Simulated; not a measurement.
# SiPO (doublet): wB97M-V, B2PLYP, RPA-PBE over vertical spin and charge gaps and displaced geometries, cc-pVDZ

Aim: run SiPO (doublet) with these functionals over vertical spin and charge gaps and displaced geometries, and hold them against the top wave-function level at the same points.

The runs use an electronic-structure code, Gaussian basis; cc-pVDZ, all electrons in the functionals, frozen cores in the correlation of double hybrids and RPA.

Plan: wB97M-V, B2PLYP, RPA-PBE, at charge 0, doublet; charge 0, quartet; charge 1, singlet; charge 1, triplet; displaced geometry v1; displaced geometry v2 (not every functional at every point).

34 further runs of the same task are left out: 8 for a known fault of the program, 13 that didn't finish, 13 set aside as unsound or not needed. Runs told in other sessions of the task aren't counted.

## Step 1: The geometry

The geometry is a PBE0/def2-TZVP stationary point (not a proven minimum).

3 atoms, charge 0, spin multiplicity 2.

Atoms are counted from 1 here; the program's logs count them from 0.

Bond lengths: P1–O2 1.620 Å, O2–Si3 1.627 Å. Angles: P1–O2–Si3 180.0°.

No dispersion term is added; wB97M-V holds VV10 nonlocal correlation.

The geometry shown and the zero of energy belong to the point charge 0, doublet. The yardstick, UCCSD(T), and other wave-function levels (R restricted, U unrestricted, valence and pair active spaces) come from earlier runs.

## Step 2: wB97M-V, charge 0, doublet

Input file in.yaml:

```yaml
crystal:
  periodic: [false, false, false]
  atoms:
    - {symbol: P, position_ang: [0.000000, 0.000000, -1.622100]}
    - {symbol: O, position_ang: [0.000000, 0.000000, -0.002600]}
    - {symbol: Si, position_ang: [0.000000, 0.000000, 1.624700]}
basis:
  gaussian: {orbitals: cc-pVDZ}
magnetization: {spin_polarized: true, initial_magnetization: 1}
hamiltonian: {xc: {name: wB97M-V}}
output: {forces: true, orbitals: {seedname: orbitals}}
```

Launch:

```bash
> dft run in.yaml --threads 1 --pin off --events-out ev --progress --plain --max-ram 2393MiB
```

Log, shortened:

```text
Functional definition: wB97M-V
  name "wB97M-V"
  cite "Mardirossian & Head-Gordon, J. Chem. Phys. 144, 214110 (2016) doi:10.1063/1.4952647"
  cite "Becke, J. Chem. Phys. 107, 8554 (1997) doi:10.1063/1.475007"
  cite "Vydrov & Van Voorhis, J. Chem. Phys. 133, 244103 (2010) doi:10.1063/1.3521275"
  # Of w^i u^j: cxij and so on, Table III.
[...]
  gx(w, u) = 1 - cx + cx01*u + cx10*w
  gss(w, u) = css00 + css04*u^4 + css10*w + css20*w^2 + css43*w^4*u^3
  gos(w, u) = cos00 + cos10*w + (cos20 + cos21*u)*w^2 + (cos60 + cos61*u)*w^6
[...]
      + integral(e_c_pw_mod_opposite_spin*gos(b97_w_opposite, b97_u_opposite)) + vv10(b, c)
506 factors; integrals over basis functions are off by at most 6.8e-4 eV
139 factors; integrals over basis functions are off by at most 1.5e-5 eV
[...]
mean field -19209.43342307 eV, -705.9336576762 hartree, gradient 1.3e-5 eV, S^2 1.493285; 6 other end points of the search recorded, 0 dependent functions left out
[...]
reference -19209.43345320 eV, -705.9336587836 hartree; 19, 18 occupied and 31, 32 virtual orbitals, 506 factors
Total energy: -19209.43345320 eV, -705.9336587836 hartree
Atom 0 at     0.000000     0.000000    -1.622100 Å, force     0.000000     0.000000    -1.413509 eV/Å
Atom 1 at     0.000000     0.000000    -0.002600 Å, force    -0.000000    -0.000000    -0.022421 eV/Å
Atom 2 at     0.000000     0.000000     1.624700 Å, force     0.000000     0.000000     1.435929 eV/Å
Dipole moment:    -0.000000     0.000000     0.170084 e Å
```

It took 29 s on 1 thread of Arm Neoverse V1, shared host.

From the report: ⟨S²⟩ of the determinant 1.493 (pure doublet: 0.75). The determinant of wB97M-V (⟨S²⟩ 1.49) is far from a pure spin state, so its energy mixes those of several spin states; that is harmless only where they are near-degenerate.

## Step 3: wB97M-V, charge 0, quartet

Edit in.yaml of step 2 so:

```diff
@@ -8,4 +8,4 @@
   gaussian: {orbitals: cc-pVDZ}
-magnetization: {spin_polarized: true, initial_magnetization: 1}
+magnetization: {spin_polarized: true, initial_magnetization: 3}
 hamiltonian: {xc: {name: wB97M-V}}
-output: {forces: true, orbitals: {seedname: orbitals}}
+output: {orbitals: {seedname: orbitals}}
```

The command is unchanged.

Log, shortened:

```text
Functional definition: wB97M-V
  name "wB97M-V"
  cite "Mardirossian & Head-Gordon, J. Chem. Phys. 144, 214110 (2016) doi:10.1063/1.4952647"
  cite "Becke, J. Chem. Phys. 107, 8554 (1997) doi:10.1063/1.475007"
  cite "Vydrov & Van Voorhis, J. Chem. Phys. 133, 244103 (2010) doi:10.1063/1.3521275"
  # Of w^i u^j: cxij and so on, Table III.
[...]
  gx(w, u) = 1 - cx + cx01*u + cx10*w
  gss(w, u) = css00 + css04*u^4 + css10*w + css20*w^2 + css43*w^4*u^3
  gos(w, u) = cos00 + cos10*w + (cos20 + cos21*u)*w^2 + (cos60 + cos61*u)*w^6
[...]
      + integral(e_c_pw_mod_opposite_spin*gos(b97_w_opposite, b97_u_opposite)) + vv10(b, c)
506 factors; integrals over basis functions are off by at most 6.8e-4 eV
139 factors; integrals over basis functions are off by at most 1.5e-5 eV
[...]
mean field -19209.14076330 eV, -705.9229026280 hartree, gradient 8.1e-5 eV, S^2 3.753965; 0 other end points of the search recorded, 0 dependent functions left out
reference -19209.14079287 eV, -705.9229037147 hartree; 20, 17 occupied and 30, 33 virtual orbitals, 506 factors
Total energy: -19209.14079287 eV, -705.9229037147 hartree
```

Wall time 8.5 s (1 thread of Arm Neoverse V1, shared host).

From the report: ⟨S²⟩ of the determinant 3.754 (pure quartet: 3.75).

From charge 0, doublet: +0.293 eV.

## Step 4: wB97M-V, charge 1, singlet

Edit in.yaml of step 3 so:

```diff
@@ -8,3 +8,4 @@
   gaussian: {orbitals: cc-pVDZ}
-magnetization: {spin_polarized: true, initial_magnetization: 3}
+total_charge: 1
+magnetization: {spin_polarized: true, initial_magnetization: 0}
 hamiltonian: {xc: {name: wB97M-V}}
```

The command is unchanged.

Log, shortened:

```text
Functional definition: wB97M-V
  name "wB97M-V"
  cite "Mardirossian & Head-Gordon, J. Chem. Phys. 144, 214110 (2016) doi:10.1063/1.4952647"
  cite "Becke, J. Chem. Phys. 107, 8554 (1997) doi:10.1063/1.475007"
  cite "Vydrov & Van Voorhis, J. Chem. Phys. 133, 244103 (2010) doi:10.1063/1.3521275"
  # Of w^i u^j: cxij and so on, Table III.
[...]
  gx(w, u) = 1 - cx + cx01*u + cx10*w
  gss(w, u) = css00 + css04*u^4 + css10*w + css20*w^2 + css43*w^4*u^3
  gos(w, u) = cos00 + cos10*w + (cos20 + cos21*u)*w^2 + (cos60 + cos61*u)*w^6
[...]
      + integral(e_c_pw_mod_opposite_spin*gos(b97_w_opposite, b97_u_opposite)) + vv10(b, c)
506 factors; integrals over basis functions are off by at most 6.8e-4 eV
139 factors; integrals over basis functions are off by at most 1.5e-5 eV
[...]
mean field -19202.59491113 eV, -705.6823469978 hartree, gradient 4.7e-5 eV, S^2 1.005511; 6 other end points of the search recorded, 0 dependent functions left out
reference -19202.59494393 eV, -705.6823482030 hartree; 18, 18 occupied and 32, 32 virtual orbitals, 506 factors
Total energy: -19202.59494393 eV, -705.6823482030 hartree
```

Run time: 18 s. Hardware: 1 thread of Arm Neoverse V1, shared host.

From the report: ⟨S²⟩ of the determinant 1.006 (pure singlet: 0.00). The determinant of wB97M-V (⟨S²⟩ 1.01) is far from a pure spin state, so its energy mixes those of several spin states; that is harmless only where they are near-degenerate.

From charge 0, doublet: +6.839 eV.

## Step 5: wB97M-V, charge 1, triplet

Edit in.yaml of step 4 so:

```diff
@@ -9,4 +9,4 @@
 total_charge: 1
-magnetization: {spin_polarized: true, initial_magnetization: 0}
+magnetization: {spin_polarized: true, initial_magnetization: 2}
 hamiltonian: {xc: {name: wB97M-V}}
-output: {orbitals: {seedname: orbitals}}
+output: {forces: true, orbitals: {seedname: orbitals}}
```

Same command.

Log, shortened:

```text
Functional definition: wB97M-V
  name "wB97M-V"
  cite "Mardirossian & Head-Gordon, J. Chem. Phys. 144, 214110 (2016) doi:10.1063/1.4952647"
  cite "Becke, J. Chem. Phys. 107, 8554 (1997) doi:10.1063/1.475007"
  cite "Vydrov & Van Voorhis, J. Chem. Phys. 133, 244103 (2010) doi:10.1063/1.3521275"
  # Of w^i u^j: cxij and so on, Table III.
[...]
  gx(w, u) = 1 - cx + cx01*u + cx10*w
  gss(w, u) = css00 + css04*u^4 + css10*w + css20*w^2 + css43*w^4*u^3
  gos(w, u) = cos00 + cos10*w + (cos20 + cos21*u)*w^2 + (cos60 + cos61*u)*w^6
[...]
      + integral(e_c_pw_mod_opposite_spin*gos(b97_w_opposite, b97_u_opposite)) + vv10(b, c)
506 factors; integrals over basis functions are off by at most 6.8e-4 eV
139 factors; integrals over basis functions are off by at most 1.5e-5 eV
[...]
mean field -19202.95882514 eV, -705.6957205908 hartree, gradient 2.2e-5 eV, S^2 2.006586; 0 other end points of the search recorded, 0 dependent functions left out
[...]
reference -19202.95885764 eV, -705.6957217852 hartree; 19, 17 occupied and 31, 33 virtual orbitals, 506 factors
Total energy: -19202.95885764 eV, -705.6957217852 hartree
Atom 0 at     0.000000     0.000000    -1.622100 Å, force    -0.000000    -0.000000    -2.660366 eV/Å
Atom 1 at     0.000000     0.000000    -0.002600 Å, force     0.000000    -0.000000     3.125688 eV/Å
Atom 2 at     0.000000     0.000000     1.624700 Å, force     0.000000     0.000000    -0.465322 eV/Å
Dipole moment:    -0.000000     0.000000     0.811880 e Å
```

It took 9 s on 1 thread of Arm Neoverse V1, shared host.

From the report: ⟨S²⟩ of the determinant 2.007 (pure triplet: 2.00).

From charge 0, doublet: +6.475 eV.

## Step 6: wB97M-V, displaced geometry v2

Input file in.yaml:

```yaml
crystal:
  periodic: [false, false, false]
  atoms:
    - {symbol: P, position_ang: [0.084376, 0.005225, -1.627102]}
    - {symbol: O, position_ang: [-0.080498, 0.013599, 0.003991]}
    - {symbol: Si, position_ang: [-0.003878, -0.018825, 1.623111]}
basis:
  gaussian: {orbitals: cc-pVDZ}
magnetization: {spin_polarized: true, initial_magnetization: 1}
hamiltonian: {xc: {name: wB97M-V}}
output: {orbitals: {seedname: orbitals}}
```

The command is unchanged.

Log, shortened:

```text
Functional definition: wB97M-V
  name "wB97M-V"
  cite "Mardirossian & Head-Gordon, J. Chem. Phys. 144, 214110 (2016) doi:10.1063/1.4952647"
  cite "Becke, J. Chem. Phys. 107, 8554 (1997) doi:10.1063/1.475007"
  cite "Vydrov & Van Voorhis, J. Chem. Phys. 133, 244103 (2010) doi:10.1063/1.3521275"
  # Of w^i u^j: cxij and so on, Table III.
[...]
  gx(w, u) = 1 - cx + cx01*u + cx10*w
  gss(w, u) = css00 + css04*u^4 + css10*w + css20*w^2 + css43*w^4*u^3
  gos(w, u) = cos00 + cos10*w + (cos20 + cos21*u)*w^2 + (cos60 + cos61*u)*w^6
[...]
      + integral(e_c_pw_mod_opposite_spin*gos(b97_w_opposite, b97_u_opposite)) + vv10(b, c)
506 factors; integrals over basis functions are off by at most 6.9e-4 eV
139 factors; integrals over basis functions are off by at most 1.8e-5 eV
[...]
mean field -19209.43658570 eV, -705.9337739005 hartree, gradient 1.5e-6 eV, S^2 1.483855; 7 other end points of the search recorded, 0 dependent functions left out
reference -19209.43661611 eV, -705.9337750183 hartree; 19, 18 occupied and 31, 32 virtual orbitals, 506 factors
Total energy: -19209.43661611 eV, -705.9337750183 hartree
```

It took 65 s on 1 thread of Arm Neoverse V1, shared host.

From the report: ⟨S²⟩ of the determinant 1.484 (pure doublet: 0.75). The determinant of wB97M-V (⟨S²⟩ 1.48) is far from a pure spin state, so its energy mixes those of several spin states; that is harmless only where they are near-degenerate.

From charge 0, doublet: -0.003 eV.

## Step 7: B2PLYP, charge 0, doublet

Input file in.yaml:

```yaml
crystal:
  periodic: [false, false, false]
  atoms:
    - {symbol: P, position_ang: [0.000000, 0.000000, -1.622100]}
    - {symbol: O, position_ang: [0.000000, 0.000000, -0.002600]}
    - {symbol: Si, position_ang: [0.000000, 0.000000, 1.624700]}
basis:
  gaussian: {orbitals: cc-pVDZ}
magnetization: {spin_polarized: true, initial_magnetization: 1}
hamiltonian: {xc: {name: B2PLYP}}
correlation: {electrons: outside_noble_gas}
```

The command is unchanged.

Log, shortened:

```text
Functional definition: B2PLYP
  name "B2PLYP"
  cite "Grimme, J. Chem. Phys. 124, 034108 (2006) doi:10.1063/1.2148954"
  cite "Becke, Phys. Rev. A 38, 3098 (1988) doi:10.1103/PhysRevA.38.3098"
  cite "Lee, Yang & Parr, Phys. Rev. B 37, 785 (1988) doi:10.1103/PhysRevB.37.785"
[...]
506 factors; integrals over basis functions are off by at most 6.8e-4 eV
[...]
mean field -19199.36737827 eV, -705.5637373526 hartree, gradient 2.1e-6 eV, S^2 1.616354; 8 other end points of the search recorded, 0 dependent functions left out
11 core orbitals not correlated: weight in the atoms' cores, before any rotation towards them, 1.000 or more for the frozen orbitals, at most 0.000 for the correlated occupied ones
reference -19199.36750968 eV, -705.5637421819 hartree; 8, 7 occupied and 31, 32 virtual orbitals, 506 factors
second order -11.05558013 eV of doubles, -0.00000000 eV of singles
Total energy: -19202.35251631 eV, -705.6734391525 hartree
```

Run time: 14 s. Hardware: 1 thread of Arm Neoverse V1, shared host.

From the report: ⟨S²⟩ of the determinant 1.616 (pure doublet: 0.75). The determinant of B2PLYP (⟨S²⟩ 1.62) is far from a pure spin state, so its energy mixes those of several spin states; that is harmless only where they are near-degenerate.

## Step 8: B2PLYP, charge 0, quartet

Edit in.yaml of step 7 so:

```diff
@@ -8,3 +8,3 @@
   gaussian: {orbitals: cc-pVDZ}
-magnetization: {spin_polarized: true, initial_magnetization: 1}
+magnetization: {spin_polarized: true, initial_magnetization: 3}
 hamiltonian: {xc: {name: B2PLYP}}
```

The command is unchanged.

Log, shortened:

```text
Functional definition: B2PLYP
  name "B2PLYP"
  cite "Grimme, J. Chem. Phys. 124, 034108 (2006) doi:10.1063/1.2148954"
  cite "Becke, Phys. Rev. A 38, 3098 (1988) doi:10.1103/PhysRevA.38.3098"
  cite "Lee, Yang & Parr, Phys. Rev. B 37, 785 (1988) doi:10.1103/PhysRevB.37.785"
[...]
506 factors; integrals over basis functions are off by at most 6.8e-4 eV
[...]
mean field -19199.17436182 eV, -705.5566441292 hartree, gradient 6.3e-6 eV, S^2 3.769771; 0 other end points of the search recorded, 0 dependent functions left out
11 core orbitals not correlated: weight in the atoms' cores, before any rotation towards them, 1.000 or more for the frozen orbitals, at most 0.000 for the correlated occupied ones
reference -19199.17449153 eV, -705.5566488958 hartree; 9, 6 occupied and 30, 33 virtual orbitals, 506 factors
second order -10.70991348 eV of doubles, -0.00000000 eV of singles
Total energy: -19202.06616817 eV, -705.6629160523 hartree
```

It took 2.6 s on 1 thread of Arm Neoverse V1, shared host.

From the report: ⟨S²⟩ of the determinant 3.770 (pure quartet: 3.75).

From charge 0, doublet: +0.286 eV.

## Step 9: B2PLYP, charge 1, singlet

Edit in.yaml of step 8 so:

```diff
@@ -8,3 +8,4 @@
   gaussian: {orbitals: cc-pVDZ}
-magnetization: {spin_polarized: true, initial_magnetization: 3}
+total_charge: 1
+magnetization: {spin_polarized: true, initial_magnetization: 0}
 hamiltonian: {xc: {name: B2PLYP}}
```

Same command.

Log, shortened:

```text
Functional definition: B2PLYP
  name "B2PLYP"
  cite "Grimme, J. Chem. Phys. 124, 034108 (2006) doi:10.1063/1.2148954"
  cite "Becke, Phys. Rev. A 38, 3098 (1988) doi:10.1103/PhysRevA.38.3098"
  cite "Lee, Yang & Parr, Phys. Rev. B 37, 785 (1988) doi:10.1103/PhysRevB.37.785"
[...]
506 factors; integrals over basis functions are off by at most 6.8e-4 eV
[...]
mean field -19192.54126766 eV, -705.3128824147 hartree, gradient 2.3e-6 eV, S^2 1.016997; 8 other end points of the search recorded, 0 dependent functions left out
11 core orbitals not correlated: weight in the atoms' cores, before any rotation towards them, 1.000 or more for the frozen orbitals, at most 0.000 for the correlated occupied ones
reference -19192.54139692 eV, -705.3128871651 hartree; 7, 7 occupied and 32, 32 virtual orbitals, 506 factors
second order -11.02945759 eV of doubles, -0.00000000 eV of singles
Total energy: -19195.51935047 eV, -705.4223249395 hartree
```

It took 9 s on 1 thread of Arm Neoverse V1, shared host.

From the report: ⟨S²⟩ of the determinant 1.017 (pure singlet: 0.00). The determinant of B2PLYP (⟨S²⟩ 1.02) is far from a pure spin state, so its energy mixes those of several spin states; that is harmless only where they are near-degenerate.

From charge 0, doublet: +6.833 eV.

## Step 10: B2PLYP, charge 1, triplet

Edit in.yaml of step 9 so:

```diff
@@ -9,3 +9,3 @@
 total_charge: 1
-magnetization: {spin_polarized: true, initial_magnetization: 0}
+magnetization: {spin_polarized: true, initial_magnetization: 2}
 hamiltonian: {xc: {name: B2PLYP}}
```

Same command.

Log, shortened:

```text
Functional definition: B2PLYP
  name "B2PLYP"
  cite "Grimme, J. Chem. Phys. 124, 034108 (2006) doi:10.1063/1.2148954"
  cite "Becke, Phys. Rev. A 38, 3098 (1988) doi:10.1103/PhysRevA.38.3098"
  cite "Lee, Yang & Parr, Phys. Rev. B 37, 785 (1988) doi:10.1103/PhysRevB.37.785"
[...]
506 factors; integrals over basis functions are off by at most 6.8e-4 eV
[...]
mean field -19192.86096406 eV, -705.3246310406 hartree, gradient 4.2e-6 eV, S^2 2.015883; 1 other end points of the search recorded, 0 dependent functions left out
11 core orbitals not correlated: weight in the atoms' cores, before any rotation towards them, 1.000 or more for the frozen orbitals, at most 0.000 for the correlated occupied ones
reference -19192.86109407 eV, -705.3246358187 hartree; 8, 6 occupied and 31, 33 virtual orbitals, 506 factors
second order -11.04979393 eV of doubles, -0.00000000 eV of singles
Total energy: -19195.84453843 eV, -705.4342753767 hartree
```

Wall time 3.3 s (1 thread of Arm Neoverse V1, shared host).

From the report: ⟨S²⟩ of the determinant 2.016 (pure triplet: 2.00).

From charge 0, doublet: +6.508 eV.

## Step 11: B2PLYP, displaced geometry v1

Input file in.yaml:

```yaml
crystal:
  periodic: [false, false, false]
  atoms:
    - {symbol: P, position_ang: [-0.015433, -0.009008, -1.600460]}
    - {symbol: O, position_ang: [-0.016266, -0.025151, 0.007887]}
    - {symbol: Si, position_ang: [0.031698, 0.034159, 1.592573]}
basis:
  gaussian: {orbitals: cc-pVDZ}
magnetization: {spin_polarized: true, initial_magnetization: 1}
hamiltonian: {xc: {name: B2PLYP}}
correlation: {electrons: outside_noble_gas}
```

The command is unchanged.

Log, shortened:

```text
Functional definition: B2PLYP
  name "B2PLYP"
  cite "Grimme, J. Chem. Phys. 124, 034108 (2006) doi:10.1063/1.2148954"
  cite "Becke, Phys. Rev. A 38, 3098 (1988) doi:10.1103/PhysRevA.38.3098"
  cite "Lee, Yang & Parr, Phys. Rev. B 37, 785 (1988) doi:10.1103/PhysRevB.37.785"
[...]
506 factors; integrals over basis functions are off by at most 6.6e-4 eV
[...]
mean field -19199.25912729 eV, -705.5597592026 hartree, gradient 2.6e-6 eV, S^2 1.596164; 9 other end points of the search recorded, 0 dependent functions left out
11 core orbitals not correlated: weight in the atoms' cores, before any rotation towards them, 1.000 or more for the frozen orbitals, at most 0.000 for the correlated occupied ones
reference -19199.25925827 eV, -705.5597640162 hartree; 8, 7 occupied and 31, 32 virtual orbitals, 506 factors
second order -11.00634030 eV of doubles, -0.00000000 eV of singles
Total energy: -19202.23097015 eV, -705.6689724135 hartree
```

It took 76 s on 1 thread of Arm Neoverse V1, shared host.

From the report: ⟨S²⟩ of the determinant 1.596 (pure doublet: 0.75). The determinant of B2PLYP (⟨S²⟩ 1.60) is far from a pure spin state, so its energy mixes those of several spin states; that is harmless only where they are near-degenerate.

From charge 0, doublet: +0.122 eV.

## Step 12: B2PLYP, displaced geometry v2

Input file in.yaml:

```yaml
crystal:
  periodic: [false, false, false]
  atoms:
    - {symbol: P, position_ang: [0.084376, 0.005225, -1.627102]}
    - {symbol: O, position_ang: [-0.080498, 0.013599, 0.003991]}
    - {symbol: Si, position_ang: [-0.003878, -0.018825, 1.623111]}
basis:
  gaussian: {orbitals: cc-pVDZ}
magnetization: {spin_polarized: true, initial_magnetization: 1}
hamiltonian: {xc: {name: B2PLYP}}
correlation: {electrons: outside_noble_gas}
```

Launched as before.

Log, shortened:

```text
Functional definition: B2PLYP
  name "B2PLYP"
  cite "Grimme, J. Chem. Phys. 124, 034108 (2006) doi:10.1063/1.2148954"
  cite "Becke, Phys. Rev. A 38, 3098 (1988) doi:10.1103/PhysRevA.38.3098"
  cite "Lee, Yang & Parr, Phys. Rev. B 37, 785 (1988) doi:10.1103/PhysRevB.37.785"
[...]
506 factors; integrals over basis functions are off by at most 6.9e-4 eV
[...]
mean field -19199.36514463 eV, -705.5636552679 hartree, gradient 1.9e-10 eV, S^2 1.620555; 11 other end points of the search recorded, 0 dependent functions left out
11 core orbitals not correlated: weight in the atoms' cores, before any rotation towards them, 1.000 or more for the frozen orbitals, at most 0.000 for the correlated occupied ones
reference -19199.36527488 eV, -705.5636600546 hartree; 8, 7 occupied and 31, 32 virtual orbitals, 506 factors
second order -11.07811065 eV of doubles, -0.00000000 eV of singles
Total energy: -19202.35636475 eV, -705.6735805801 hartree
```

Wall time 49 s (1 thread of Arm Neoverse V1, shared host).

From the report: ⟨S²⟩ of the determinant 1.621 (pure doublet: 0.75). The determinant of B2PLYP (⟨S²⟩ 1.62) is far from a pure spin state, so its energy mixes those of several spin states; that is harmless only where they are near-degenerate.

From charge 0, doublet: -0.004 eV.

## Step 13: RPA-PBE, charge 0, doublet

Input file in.yaml:

```yaml
crystal:
  periodic: [false, false, false]
  atoms:
    - {symbol: P, position_ang: [0.000000, 0.000000, -1.622100]}
    - {symbol: O, position_ang: [0.000000, 0.000000, -0.002600]}
    - {symbol: Si, position_ang: [0.000000, 0.000000, 1.624700]}
basis:
  gaussian: {orbitals: cc-pVDZ}
magnetization: {spin_polarized: true, initial_magnetization: 1}
hamiltonian: {xc: {name: PBE}}
correlation: {method: rpa, electrons: outside_noble_gas}
```

The command is unchanged.

Log, shortened:

```text
Functional definition: PBE
  name "PBE"
  cite "Perdew, Burke & Ernzerhof, Phys. Rev. Lett. 77, 3865 (1996) doi:10.1103/PhysRevLett.77.3865"
  parent pbe
[...]
506 factors; integrals over basis functions are off by at most 6.8e-4 eV
[...]
mean field -19200.79596281 eV, -705.6162368662 hartree, gradient 7.5e-7 eV, S^2 1.022392; 10 other end points of the search recorded, 0 dependent functions left out
11 core orbitals not correlated: weight in the atoms' cores, before any rotation towards them, 1.000 or more for the frozen orbitals, at most 0.000 for the correlated occupied ones
reference -19168.13227658 eV, -704.4158685376 hartree; 8, 7 occupied and 31, 32 virtual orbitals, 506 factors
Total energy: -19184.17441827 eV, -705.0054063709 hartree
```

Run time: 13 s. Hardware: 1 thread of Arm Neoverse V1, shared host.

From the report: ⟨S²⟩ of the determinant 1.022 (pure doublet: 0.75).

(Continued in part 2 of 2.)
